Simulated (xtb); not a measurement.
A run for xtb: GFN1-xTB on SiH, 2S+1 = 2, a spin state set in the input, which need not be the lowest, a point of a bond scan (R = 1.498 Å).

```
$ xtb mol.xyz --gfn 1 --sp --chrg 0 --uhf 1
2

H      0.00000000     0.00000000     0.00000000
Si     0.00000000     0.00000000     1.49798500
```

Program output:

```
[...]
           -------------------------------------------------
          |                Calculation Setup                |
           -------------------------------------------------



           -------------------------------------------------
          |                 G F N 1 - x T B                 |
           -------------------------------------------------

        Reference                      10.1021/acs.jctc.7b00118
      * Hamiltonian:
        H0-scaling (s, p, d)           1.850000    2.250000    2.000000
        zeta-weighting                 0.000000
      * Dispersion:
        s8                             2.400000
        a1                             0.630000
        a2                             5.000000
        s9                             0.000000
      * Repulsion:
        kExp                           1.500000
        rExp                           1.000000
      * Coulomb:
        alpha                          2.000000
        third order                    atomic
        anisotropic                    false
      * Halogen bond correction:
        rad-scale                      1.300000
        damping                        0.440000


          ...................................................
          :                      SETUP                      :
          :.................................................:
          :  # basis functions                  12          :
          :  # atomic orbitals                  11          :
          :  # shells                            5          :
          :  # electrons                         5          :
          :  # halogen bonds                     0          :
          :  max. iterations                   250          :
          :  Hamiltonian                  GFN1-xTB          :
          :  restarted?                      false          :
          :  GBSA solvation                  false          :
          :  PC potential                    false          :
          :  electronic temp.          300.0000000     K    :
          :  accuracy                    1.0000000          :
          :  -> integral cutoff          0.2500000E+02      :
          :  -> integral neglect         0.1000000E-07      :
          :  -> SCF convergence          0.1000000E-05 Eh   :
          :  -> wf. convergence          0.2000000E-04 e    :
          :  Broyden damping             0.4000000          :
          :  net charge                          0          :
          :  unpaired electrons                  1          :
          ...................................................

 iter      E             dE          RMSdq      gap      omega  full diag
   1     -2.2297233 -0.222972E+01  0.186E+00    0.00       0.0  T
   2     -2.2308371 -0.111374E-02  0.882E-01    0.00       1.0  T
   3     -2.2309997 -0.162604E-03  0.211E-01    0.00       1.0  T
   4     -2.2310046 -0.488000E-05  0.223E-02    0.00       3.2  T
   5     -2.2310049 -0.340376E-06  0.493E-04    0.00     143.5  T
   6     -2.2310049  0.102851E-10  0.289E-04    0.00     244.7  T
   7     -2.2310049 -0.343934E-10  0.708E-06    0.00    9989.5  T
   8     -2.2310049 -0.577316E-14  0.131E-07    0.00  100000.0  T

   *** convergence criteria satisfied after 8 iterations ***

         #    Occupation            Energy/Eh            Energy/eV
      -------------------------------------------------------------
         1        2.0000           -0.5677334             -15.4488
         2        2.0000           -0.3997805             -10.8786
         3        0.5000           -0.2778794              -7.5615 (HOMO)
         4        0.5000           -0.2778794              -7.5615 (LUMO)
         5                         -0.1713760              -4.6634
         6                         -0.0968499              -2.6354
         7                         -0.0968499              -2.6354
         8                         -0.0968499              -2.6354
       ...                                ...                  ...
        11                          0.9404625              25.5913
      -------------------------------------------------------------
                  HL-Gap            0.0000000 Eh            0.0000 eV
             Fermi-level           -0.3083547 Eh           -8.3908 eV

 SCC (total)                   0 d,  0 h,  0 min,  0.001 sec
 SCC setup                      ...        0 min,  0.000 sec (  4.941%)
 Dispersion                     ...        0 min,  0.000 sec (  1.393%)
 classical contributions        ...        0 min,  0.000 sec (  0.699%)
 integral evaluation            ...        0 min,  0.000 sec ( 23.319%)
 iterations                     ...        0 min,  0.001 sec ( 46.265%)
 molecular gradient             ...        0 min,  0.000 sec ( 13.084%)
 printout                       ...        0 min,  0.000 sec (  9.713%)

         :::::::::::::::::::::::::::::::::::::::::::::::::::::
         ::                     SUMMARY                     ::
         :::::::::::::::::::::::::::::::::::::::::::::::::::::
         :: total energy              -2.224405551461 Eh    ::
         :: gradient norm              0.006769573424 Eh/a0 ::
         :: HOMO-LUMO gap              0.000000000000 eV    ::
         ::.................................................::
         :: SCC energy                -2.231004908310 Eh    ::
         :: -> electrostatic           0.001625624476 Eh    ::
         :: repulsion energy           0.006756052115 Eh    ::
         :: dispersion energy         -0.000156695266 Eh    ::
         :: halogen bond corr.         0.000000000000 Eh    ::
         :: add. restraining           0.000000000000 Eh    ::
         :: total charge               0.000000000000 e     ::
         :::::::::::::::::::::::::::::::::::::::::::::::::::::

           -------------------------------------------------
          |                Property Printout                |
           -------------------------------------------------

    * Orbital Energies and Occupations

         #    Occupation            Energy/Eh            Energy/eV
      -------------------------------------------------------------
         1        2.0000           -0.5677334             -15.4488
         2        2.0000           -0.3997805             -10.8786
         3        0.5000           -0.2778794              -7.5615 (HOMO)
         4        0.5000           -0.2778794              -7.5615 (LUMO)
         5                         -0.1713760              -4.6634
         6                         -0.0968499              -2.6354
         7                         -0.0968499              -2.6354
         8                         -0.0968499              -2.6354
         9                         -0.0968499              -2.6354
        10                         -0.0270915              -0.7372
        11                          0.9404625              25.5913
      -------------------------------------------------------------
                  HL-Gap            0.0000000 Eh            0.0000 eV
             Fermi-level           -0.3083547 Eh           -8.3908 eV

  Mulliken/CM5 charges         n(s)   n(p)   n(d)
     1H    -0.11301 -0.03600   1.113  0.000  0.000
     2Si    0.11301  0.03600   1.853  1.920  0.114

Wiberg/Mayer (AO) data.
largest (>0.10) Wiberg bond orders for each atom

 ---------------------------------------------------------------------------
     #   Z sym  total        # sym  WBO       # sym  WBO       # sym  WBO
 ---------------------------------------------------------------------------
     1   1 H    1.018 --     2 Si   1.018
     2  14 Si   1.018 --     1 H    1.018
 ---------------------------------------------------------------------------

Topologies differ in total number of bonds
Note: The following floating-point exceptions are signalling: IEEE_DENORMAL
normal termination of xtb
Writing topology from bond orders to xtbtopo.mol

 dipole moment from electron density (au)
     X       Y       Z
  -0.0000  -0.0000   0.2065  total (Debye):    0.525


           -------------------------------------------------
          | TOTAL ENERGY               -2.224405551461 Eh   |
          | GRADIENT NORM               0.006769573424 Eh/α |
          | HOMO-LUMO GAP               0.000000000000 eV   |
           -------------------------------------------------

------------------------------------------------------------------------
------------------------------------------------------------------------
 total:
 SCF:
```

The run finished.

Cost: very roughly 0.020 core-seconds.
